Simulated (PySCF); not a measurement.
## Computed and published core binding energies of `Cl`

What was measured (core binding energies): Cl 2p3/2 of Cl1 207.22 eV [1]; Cl 2p3/2 of Cl1 207.39 eV [2]; Cl 1s of Cl1 2829.80 eV [6]; Cl 1s of Cl1 2829.80 eV [7]; Cl 1s of Cl1 2829.80 eV [8]. Sources and the comparison follow the method.

HCl.
Atom-mapped SMILES: `[ClH:1]`

Level of theory: PySCF, delta-SCF UKS SCAN, pcX-2 on the ionised atom, pcseg-1 elsewhere, spin-free X2C. Each binding energy is the total energy of the core-ionised species, with the hole localised on one atom, minus that of the ground state; both are solved self-consistently, so orbital relaxation is included.

```json
{"atom": "Cl1", "environment": "chlorine bonded to H", "level": "Cl 2p3/2", "this calculation (eV)": "207.38", "reference (eV)": "207.22", "difference (eV)": "+0.16", "source": "[1]"}
{"atom": "Cl1", "environment": "chlorine bonded to H", "level": "Cl 2p3/2", "this calculation (eV)": "207.38", "reference (eV)": "207.39", "difference (eV)": "-0.01", "source": "[2]"}
{"atom": "Cl1", "environment": "chlorine bonded to H", "level": "Cl 1s", "this calculation (eV)": "2830.00", "reference (eV)": "2821.42", "difference (eV)": "+8.58", "source": "[3]"}
{"atom": "Cl1", "environment": "chlorine bonded to H", "level": "Cl 1s", "this calculation (eV)": "2830.00", "reference (eV)": "2821.43", "difference (eV)": "+8.57", "source": "[4]"}
{"atom": "Cl1", "environment": "chlorine bonded to H", "level": "Cl 1s", "this calculation (eV)": "2830.00", "reference (eV)": "2823.70", "difference (eV)": "+6.30", "source": "[5]"}
{"atom": "Cl1", "environment": "chlorine bonded to H", "level": "Cl 1s", "this calculation (eV)": "2830.00", "reference (eV)": "2829.80", "difference (eV)": "+0.20", "source": "[6]"}
{"atom": "Cl1", "environment": "chlorine bonded to H", "level": "Cl 1s", "this calculation (eV)": "2830.00", "reference (eV)": "2829.80", "difference (eV)": "+0.20", "source": "[7]"}
{"atom": "Cl1", "environment": "chlorine bonded to H", "level": "Cl 1s", "this calculation (eV)": "2830.00", "reference (eV)": "2829.80", "difference (eV)": "+0.20", "source": "[8]"}
{"atom": "Cl1", "environment": "chlorine bonded to H", "level": "Cl 1s", "this calculation (eV)": "2830.00", "reference (eV)": "2830.10", "difference (eV)": "-0.10", "source": "[9]"}
```

[1] measured, gas; Jolly, Perry, The calculation of atomic charges by an electronegativity equalization procedure, LBL-2565 (Inorg. Chem. 1974, 13, 2686) Note: scanned preprint of 1974; its energy scale lies about 0.1-0.2 eV below the 1984 compilation (compare Si(CH3)4 105.82 with 105.96).
[2] measured, gas; Beach, A photoelectron spectroscopic study of bonding in inorganic and organometallic compounds, PhD thesis, LBL 1985
[3] computed, CVS-FCI/ACVTZ, gas; Reference energies for non-relativistic core ionization potentials, arXiv:2604.05920 Note: vertical, non-relativistic; basis ACVTZ (aug-cc-pCVXZ family as the paper defines it).
[4] computed, CVS-FCI/ACVQZ, gas; Reference energies for non-relativistic core ionization potentials, arXiv:2604.05920 Note: vertical, non-relativistic; basis ACVQZ (aug-cc-pCVXZ family as the paper defines it).
[5] computed, CVS-FCI/ACVDZ, gas; Reference energies for non-relativistic core ionization potentials, arXiv:2604.05920 Note: vertical, non-relativistic; basis ACVDZ (aug-cc-pCVXZ family as the paper defines it).
[6] measured, gas; Cunha, Hait, Kang, Mao, Head-Gordon, J. Phys. Chem. Lett. 2022, 13, 3438 (arXiv:2111.08405)
[7] measured, gas; Reference energies for non-relativistic core ionization potentials, arXiv:2604.05920
[8] measured, gas; Zheng, Zhang, Jin, Southworth, Cheng, Phys. Chem. Chem. Phys. 2022, 24, 13587
[9] computed, SFX2C-1e-ΔCCSD(T)/cc-pCVTZ-unc* + high-level relativistic corrections, gas; Zheng, Zhang, Jin, Southworth, Cheng, Phys. Chem. Chem. Phys. 2022, 24, 13587

Task: How far is it from the measured entries?

Result: Over the 3 different measured values (2 distinct lines) the mean signed difference is +0.12 eV, the mean unsigned one 0.12 eV and the largest 0.20 eV; the computed references in the table aren't counted. The calculation is vertical and has no vibrational structure, and measured positions depend on the energy calibration.

Spin–orbit and ligand-field terms were added within each 2p shell after the spin-free SCF. 2p1/2 minus 2p3/2 (ligand field included): Cl 1.66 eV. Isolated species at its PBE0-D3(BJ)/def2-SVP geometry, gas phase.

The run took 0.96 s on Arm Neoverse V2, one thread, shared host, and the process peaked at 0.27 GiB of memory.
